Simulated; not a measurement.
# CH₂Al+ (triplet): correlated methods under varied settings

What do other methods and options give for CH₂Al+ (triplet) at this geometry, and how long do they take?

Program: an electronic-structure code, Gaussian basis. Level of theory: the settings change from run to run. These are calculated values, not measurements.

15 further runs of the same task are left out: 4 for a known fault of the program, 5 that didn't finish, 6 set aside as unsound or not needed.

## Step 1: The system

The geometry is a PBE0/def2-TZVP stationary point (not a proven minimum) of the parent state, kept for this charge and spin.

4 atoms, charge 1, spin multiplicity 3.

Atoms are counted from 1 here; the program's logs count them from 0.

Bond lengths: Al1–C2 1.948 Å, C2–H3 1.088 Å, C2–H4 1.088 Å. Angles: Al1–C2–H3 122.6°, Al1–C2–H4 122.6°, H3–C2–H4 114.8°.

## Step 2: NEVPT4(SD)(4,5)/6-31G

The input, in.yaml:

```yaml
crystal:
  periodic: [false, false, false]
  atoms:
    - {symbol: Al, position_ang: [0.000000, 0.000000, 0.695038]}
    - {symbol: C, position_ang: [0.000000, 0.000000, -1.252764]}
    - {symbol: H, position_ang: [0.000000, 0.916303, -1.838714]}
    - {symbol: H, position_ang: [0.000000, -0.916304, -1.838714]}
basis:
  gaussian: {orbitals: 6-31G}
total_charge: 1
magnetization: {spin_polarized: false, initial_magnetization: 2}
correlation: {method: fic_nevpt4_sd, electrons: outside_noble_gas, active_space: {window: {electrons: 4, orbitals: 5}}}
scf: {lower_state_search: light}
```

On the command line:

```console
> dft run in.yaml --threads 1 --pin off --events-out ev --progress --plain --max-ram 2393MiB
```

What it wrote:

```text
Functional definition: HF
  name "HF"
  cite "Fock, Z. Phys. 61, 126 (1930) doi:10.1007/BF01340294"
  parent pbe
  exchange = exact_x
  correlation = 0
329 factors; integrals over basis functions are off by at most 2.7e-4 eV
mean field evaluation 1: about -7631.8558 eV, gradient 2.8e1 eV
mean field evaluation 2: about -7631.8563 eV, gradient 2.8e1 eV
mean field evaluation 4: about -7634.9220 eV, gradient 3.3e0 eV
mean field evaluation 8: about -7635.1179 eV, gradient 2.2e-1 eV
mean field evaluation 16: about -7632.0252 eV, gradient 5.3e-5 eV
mean field -7635.11838444 eV, -280.5854253590 hartree, gradient 2.1e-6 eV, S^2 2.000000; 2 other end points of the search recorded, 0 dependent functions left out
reference -7635.11838444 eV, -280.5854253590 hartree; 11, 9 occupied and 15, 17 virtual orbitals, 329 factors
state -7635.94662902 eV, -280.6158627859 hartree
state -7635.94662902 eV, -280.6158627859 hartree; corrected -7638.19978757 eV, -280.6986648355 hartree
Total energy: -7638.19978757 eV, -280.6986648355 hartree
```

Run time: 1 s. Hardware: 1 thread of Arm Neoverse V2, shared host.

From the report: 48 determinants; active occupations 1.96, 1.00, 0.99, 0.03, 0.02.

## Step 3: NEVPT4(SD)(8,6)/6-31G

in.yaml: that of step 2 with these lines changed.

```diff
@@ -11,3 +11,4 @@
 magnetization: {spin_polarized: false, initial_magnetization: 2}
-correlation: {method: fic_nevpt4_sd, electrons: outside_noble_gas, active_space: {window: {electrons: 4, orbitals: 5}}}
-scf: {lower_state_search: light}
+correlation: {method: fic_nevpt4_sd, electrons: all, active_space: {window: {electrons: 8, orbitals: 6}}}
+accuracy: high
+scf: {lower_state_search: off}
```

Same command.

What it wrote (excerpt; [...] marks lines left out):

```text
Functional definition: HF
  name "HF"
  cite "Fock, Z. Phys. 61, 126 (1930) doi:10.1007/BF01340294"
  parent pbe
[...]
603 factors; integrals over basis functions are off by at most 3.7e-9 eV
[...]
mean field -7635.11843508 eV, -280.5854272199 hartree, gradient 1.8e-8 eV, S^2 2.000000; 0 other end points of the search recorded, 0 dependent functions left out
reference -7635.11843508 eV, -280.5854272199 hartree; 11, 9 occupied and 15, 17 virtual orbitals, 603 factors
state -7635.61273091 eV, -280.6035922566 hartree
state -7635.61273091 eV, -280.6035922566 hartree; corrected -7638.24440469 eV, -280.7003044842 hartree
Total energy: -7638.24440469 eV, -280.7003044842 hartree
Checks for a lower state left out: stability, starts, cluster_reference, orbital_swaps, neighbouring_geometries, increment
```

It took 1.2 s on 1 thread of Arm Neoverse V2, shared host.

From the report: 56 determinants; active occupations 2.00, 2.00, 1.97, 1.00, 1.00, 0.03.

## Step 4: BCCD/STO-3G

in.yaml: that of step 3 with these lines changed.

```diff
@@ -8,7 +8,7 @@
 basis:
-  gaussian: {orbitals: 6-31G}
+  gaussian: {orbitals: STO-3G}
 total_charge: 1
 magnetization: {spin_polarized: false, initial_magnetization: 2}
-correlation: {method: fic_nevpt4_sd, electrons: all, active_space: {window: {electrons: 8, orbitals: 6}}}
+hamiltonian: {xc: {name: PBE}}
+correlation: {method: bccd, electrons: outside_noble_gas}
 accuracy: high
-scf: {lower_state_search: off}
```

Launched as before.

What it wrote (excerpt; [...] marks lines left out):

```text
Functional definition: PBE
  name "PBE"
  cite "Perdew, Burke & Ernzerhof, Phys. Rev. Lett. 77, 3865 (1996) doi:10.1103/PhysRevLett.77.3865"
  parent pbe
[...]
265 factors; integrals over basis functions are off by at most 9.0e-9 eV
[...]
mean field -7559.85047798 eV, -277.8193808151 hartree, gradient 1.9e-8 eV, S^2 2.000000; 1 other end points of the search recorded, 0 dependent functions left out
6 core orbitals not correlated: weight in the atoms' cores, before any rotation towards them, 0.999 or more for the frozen orbitals, at most 0.000 for the correlated occupied ones
reference -7546.53075363 eV, -277.3298899738 hartree; 5, 3 occupied and 5, 7 virtual orbitals, 265 factors
second order -1.63174614 eV of doubles, -0.27160360 eV of singles
cycle   1  -2.30727265 eV  change   -4.0e-1 eV  update   6.6e-2
[...]
cycle  22  -2.56990808 eV  change  -4.4e-10 eV  update  1.8e-10
Total energy: -7549.10066172 eV, -277.4243323539 hartree
```

Wall time 1.4 s (1 thread of Arm Neoverse V2, shared host).

From the report: correlation -2.5699 eV; largest double amplitude 0.08.

## Step 5: CCSDT on UHF/6-31G

The input, in.yaml:

```yaml
crystal:
  periodic: [false, false, false]
  atoms:
    - {symbol: Al, position_ang: [0.000000, 0.000000, 0.695038]}
    - {symbol: C, position_ang: [0.000000, 0.000000, -1.252764]}
    - {symbol: H, position_ang: [0.000000, 0.916303, -1.838714]}
    - {symbol: H, position_ang: [0.000000, -0.916304, -1.838714]}
basis:
  gaussian: {orbitals: 6-31G}
total_charge: 1
magnetization: {spin_polarized: true, initial_magnetization: 2}
correlation: {method: ccsdt, electrons: outside_noble_gas}
scf: {omitted_lower_state_checks: [cluster_reference]}
```

The command is unchanged.

What it wrote (excerpt; [...] marks lines left out):

```text
Functional definition: HF
  name "HF"
  cite "Fock, Z. Phys. 61, 126 (1930) doi:10.1007/BF01340294"
  parent pbe
[...]
562 factors; integrals over basis functions are off by at most 1.8e-7 eV
[...]
mean field -7635.29554944 eV, -280.5919360528 hartree, gradient 2.2e-6 eV, S^2 2.032850; 2 other end points of the search recorded, 0 dependent functions left out
6 core orbitals not correlated: weight in the atoms' cores, before any rotation towards them, 1.000 or more for the frozen orbitals, at most 0.000 for the correlated occupied ones
reference -7635.29554944 eV, -280.5919360528 hartree; 5, 3 occupied and 15, 17 virtual orbitals, 562 factors
second order -2.30749558 eV of doubles, -0.00000000 eV of singles
cycle   1  -2.66764691 eV  change   -3.6e-1 eV  update   6.6e-2
[...]
cycle  15  -2.99885013 eV  change   -2.7e-7 eV  update   6.1e-7
Total energy: -7638.29439957 eV, -280.7021417623 hartree
Checks for a lower state left out: cluster_reference
```

It took 1.1 s on 1 thread of Arm Neoverse V2, shared host.

From the report: ⟨S²⟩ of the determinant 2.033 (pure triplet: 2.00); correlation -2.9989 eV; T1 0.025; largest double amplitude 0.07.

## Step 6: NEVPT2(4,5)/6-31G

in.yaml: that of step 5 with these lines changed.

```diff
@@ -10,4 +10,4 @@
 total_charge: 1
-magnetization: {spin_polarized: true, initial_magnetization: 2}
-correlation: {method: ccsdt, electrons: outside_noble_gas}
-scf: {omitted_lower_state_checks: [cluster_reference]}
+magnetization: {spin_polarized: false, initial_magnetization: 2}
+correlation: {method: sc_nevpt2, electrons: outside_noble_gas, active_space: {window: {electrons: 4, orbitals: 5}, states: [{multiplicity: 3, weights: [0.5, 0.5]}], root: 1}}
+output: {forces: true}
```

Same command.

What it wrote (excerpt; [...] marks lines left out):

```text
Functional definition: HF
  name "HF"
  cite "Fock, Z. Phys. 61, 126 (1930) doi:10.1007/BF01340294"
  parent pbe
[...]
562 factors; integrals over basis functions are off by at most 1.8e-7 eV
[...]
mean field -7635.11843505 eV, -280.5854272188 hartree, gradient 2.3e-6 eV, S^2 2.000000; 2 other end points of the search recorded, 0 dependent functions left out
reference -7635.11843505 eV, -280.5854272188 hartree; 11, 9 occupied and 15, 17 virtual orbitals, 562 factors
state -7635.60732035 eV, -280.6033934224 hartree
state -7632.31632266 eV, -280.4824514878 hartree
state -7635.60732035 eV, -280.6033934224 hartree; corrected -7637.72555248 eV, -280.6812370174 hartree
state -7632.31632266 eV, -280.4824514878 hartree; corrected -7634.00575350 eV, -280.5445369260 hartree
[...]
Total energy: -7634.00575350 eV, -280.5445369260 hartree
Atom 0 at     0.000000     0.000000     0.695038 Å, force     0.000000     0.000000     3.434083 eV/Å
Atom 1 at     0.000000     0.000000    -1.252764 Å, force    -0.000000     0.000000    -2.589144 eV/Å
Atom 2 at     0.000000     0.916303    -1.838714 Å, force     0.000000     0.116167    -0.422469 eV/Å
Atom 3 at     0.000000    -0.916304    -1.838714 Å, force    -0.000000    -0.116167    -0.422469 eV/Å
Dipole moment:    -0.000000     0.000000    -0.615623 e Å
```

It took 0.93 s on 1 thread of Arm Neoverse V2, shared host.

From the report: 24 determinants; active occupations (of the averaged states) 1.94, 1.02, 0.51, 0.51, 0.02.

## Step 7: CCSDT(Q) on ROHF/6-31G

in.yaml: that of step 6 with these lines changed.

```diff
@@ -11,3 +11,4 @@
 magnetization: {spin_polarized: false, initial_magnetization: 2}
-correlation: {method: sc_nevpt2, electrons: outside_noble_gas, active_space: {window: {electrons: 4, orbitals: 5}, states: [{multiplicity: 3, weights: [0.5, 0.5]}], root: 1}}
+correlation: {method: ccsdt_q, electrons: outside_noble_gas}
+accuracy: high
 output: {forces: true}
```

The command is unchanged.

What it wrote (excerpt; [...] marks lines left out):

```text
Functional definition: HF
  name "HF"
  cite "Fock, Z. Phys. 61, 126 (1930) doi:10.1007/BF01340294"
  parent pbe
[...]
603 factors; integrals over basis functions are off by at most 3.7e-9 eV
[...]
mean field -7635.11843508 eV, -280.5854272199 hartree, gradient 1.8e-8 eV, S^2 2.000000; 2 other end points of the search recorded, 0 dependent functions left out
[...]
determinant -7635.11843508 eV, -280.5854272199 hartree, with singles and doubles -7638.20476619 eV, -280.6988477964 hartree
determinant -7632.02523014 eV, -280.4717540350 hartree, with singles and doubles -7634.42168328 eV, -280.5598220637 hartree
6 core orbitals not correlated: weight in the atoms' cores, before any rotation towards them, 1.000 or more for the frozen orbitals, at most 0.000 for the correlated occupied ones
reference -7635.11843508 eV, -280.5854272199 hartree; 5, 3 occupied and 15, 17 virtual orbitals, 603 factors
second order -2.40103689 eV of doubles, -0.07023123 eV of singles
cycle   1  -2.82778492 eV  change   -3.5e-1 eV  update   6.9e-2
[...]
cycle  25  -3.17485627 eV  change   1.9e-10 eV  update  3.9e-10
perturbative correction -0.00502351 eV, -0.0001846107 hartree
[...]
Total energy: -7638.29831486 eV, -280.7022856465 hartree
Atom 0 at     0.000000     0.000000     0.695038 Å, force     0.000000     0.000000     0.632139 eV/Å
Atom 1 at     0.000000     0.000000    -1.252764 Å, force    -0.000000    -0.000000    -0.662138 eV/Å
Atom 2 at     0.000000     0.916303    -1.838714 Å, force     0.000000     0.460414     0.015000 eV/Å
Atom 3 at     0.000000    -0.916304    -1.838714 Å, force     0.000000    -0.460414     0.015000 eV/Å
Dipole moment:     0.000000    -0.000000     0.415485 e Å
```

It took 13 s on 1 thread of Arm Neoverse V2, shared host.

From the report: correlation -3.1799 eV; T1 0.036; largest double amplitude 0.08.

## Step 8: The runs in one table

Where basis and cores are those of an earlier FCI/6-31G run (-7638.2987 eV), and the state is the same kind, the miss against it is given.

| level | correlated | functions | energy (eV) | from FCI (meV) | time |
| --- | --- | --- | --- | --- | --- |
| NEVPT4(SD)(4,5)/6-31G | outside noble gas | 26 | -7638.1998 | 98.9 | 1 s |
| NEVPT4(SD)(8,6)/6-31G | all | 26 | -7638.2444 |  | 1.2 s |
| BCCD/STO-3G (on PBE orbitals) | outside noble gas | 16 | -7549.1007 |  | 1.4 s |
| CCSDT on UHF/6-31G | outside noble gas | 26 | -7638.2944 | 4.3 | 1.1 s |
| NEVPT2(4,5)/6-31G (excited root 1 of an average) | outside noble gas | 26 | -7634.0058 |  | 0.93 s |
| CCSDT(Q) on ROHF/6-31G | outside noble gas | 26 | -7638.2983 | 0.4 | 13 s |

## Step 9: What came out

| quantity | value |
| --- | --- |
| runs | 6 |
| quickest | NEVPT2(4,5)/6-31G (excited root 1 of an average), 0.93 s |
| slowest | CCSDT(Q) on ROHF/6-31G, 13 s |

Total energies in different bases, with other cores or another treatment of relativity can't be set against each other. CCSDT(Q) on ROHF/6-31G took 14 times as long as NEVPT2(4,5)/6-31G (excited root 1 of an average); the jobs differ in more than the method. Among the correlated runs with a miss given, it spans +0 to +99 meV.
